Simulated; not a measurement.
# H₂S (singlet): inputs that go wrong at distance S1–H3 = 1.341 Å

2 inputs are run for H₂S (singlet) as typed; the log has to tell whether the result can be used and what must change.

Computed with an electronic-structure code, Gaussian basis. Level: the settings change from run to run.

14 further runs of the same task are left out: 9 that didn't finish, 5 set aside as unsound or not needed. Runs told in other sessions of the task aren't counted.

### 1 The geometry

The geometry derives from a PBE0/def2-TZVP stationary point (not a proven minimum). One bond is set to the value named and the two fragments are kept rigid.

3 atoms, charge 0, spin multiplicity 1.

Atoms are counted from 1 here; the program's logs count them from 0.

Bond lengths: S1–H2 1.341 Å, S1–H3 1.341 Å. Angles: H2–S1–H3 92.3°.

Geometry (Å):

```xyz
3
charge 0, multiplicity 1
S     0.00000   -0.05496    0.00000
H     0.00000    0.87419   -0.96720
H     0.00000    0.87419    0.96720
```

### 2 Try 1

in.yaml

```yaml
crystal:
  periodic: [false, false, false]
  atoms:
    - {symbol: S, position_ang: [0.000000, -0.054959, 0.000000]}
    - {symbol: H, position_ang: [0.000000, 0.874191, -0.967203]}
    - {symbol: H, position_ang: [0.000000, 0.874188, 0.967205]}
basis:
  gaussian: {orbitals: "6-31G*"}
magnetization: {spin_polarized: false}
correlation: {method: fic_mrcisd_q, electrons: outside_noble_gas}
output: {forces: true}
```

Run with:

```
dft run in.yaml --threads 1 --pin off --events-out ev --progress --plain --max-ram 2393MiB
```

What it wrote:

```text
Error: this correlation method needs an active space: name one as the reference
```

Wall time 0.03 s (1 thread of Arm Neoverse V1, shared host).

What is wrong: The run was refused. This method needs an active space and has none. Cure: add an active_space block.

### 3 Try 2

in.yaml

```yaml
crystal:
  periodic: [false, false, false]
  atoms:
    - {symbol: S, position_ang: [0.000000, -0.103856, 0.000000]}
    - {symbol: H, position_ang: [0.000000, 1.651959, -1.827724]}
    - {symbol: H, position_ang: [0.000000, 1.651953, 1.827727]}
basis:
  gaussian: {orbitals: 6-31G}
magnetization: {spin_polarized: false}
correlation: {method: bccd, electrons: valence}
accuracy: high
scf: {omitted_lower_state_checks: [cluster_reference]}
output: {forces: true}
```

Same command.

What it wrote, shortened:

```text
Functional definition: HF
  name "HF"
  cite "Fock, Z. Phys. 61, 126 (1930) doi:10.1007/BF01340294"
  parent pbe
[...]
335 factors; integrals over basis functions are off by at most 3.2e-9 eV
[...]
mean field -10838.81305492 eV, -398.3190329570 hartree, gradient 4.0e-8 eV, S^2 0.000000; 8 other end points of the search recorded, 0 dependent functions left out; unrestricted orbitals would lower it
5 core orbitals not correlated: weight in the atoms' cores, before any rotation towards them, 1.000 or more for the frozen orbitals, at most 0.000 for the correlated occupied ones
reference -10838.81305492 eV, -398.3190329570 hartree; 4, 4 occupied and 8, 8 virtual orbitals, 335 factors
second order -3.46801707 eV of doubles, -0.00000000 eV of singles
cycle   1  -4.14271277 eV  change   -6.7e-1 eV  update   1.7e-1
[...]
cycle  27  -5.44573787 eV  change  -1.2e-11 eV  update  4.2e-10
[...]
Total energy: -10844.25879280 eV, -398.5191601326 hartree
Atom 0 at     0.000000    -0.103856     0.000000 Å, force    -0.000000     1.294031     0.000002 eV/Å
Atom 1 at     0.000000     1.651959    -1.827724 Å, force     0.000000    -0.647016     0.677257 eV/Å
Atom 2 at     0.000000     1.651953     1.827727 Å, force     0.000000    -0.647014    -0.677259 eV/Å
Dipole moment:     0.000000     0.066400     0.000000 e Å
Checks for a lower state left out: cluster_reference
```

It took 0.48 s on 1 thread of Arm Neoverse V1, shared host.

Diagnosis: The run converged, which proves nothing about the input. The coordinates are scaled by the bohr-ångström factor. The shortest distance is 2.53 Å, against 1.34 Å in the geometry of step 1. Its energy belongs to another geometry. To mend it, restore the coordinates in ångström.

### 4 Summary

```tsv
try	level	ended	cause	time
1	'fic_mrcisd_q'/6-31G*	refused	this method needs an active space and has none	0.03 s
2	BCCD on RHF/6-31G	converged	the coordinates are scaled by the bohr-ångström factor	0.48 s
```

1 refused, 1 converged. The input that converges on a wrong geometry or spin is the dangerous one: no error points at it, so geometry and ⟨S²⟩ have to be checked.
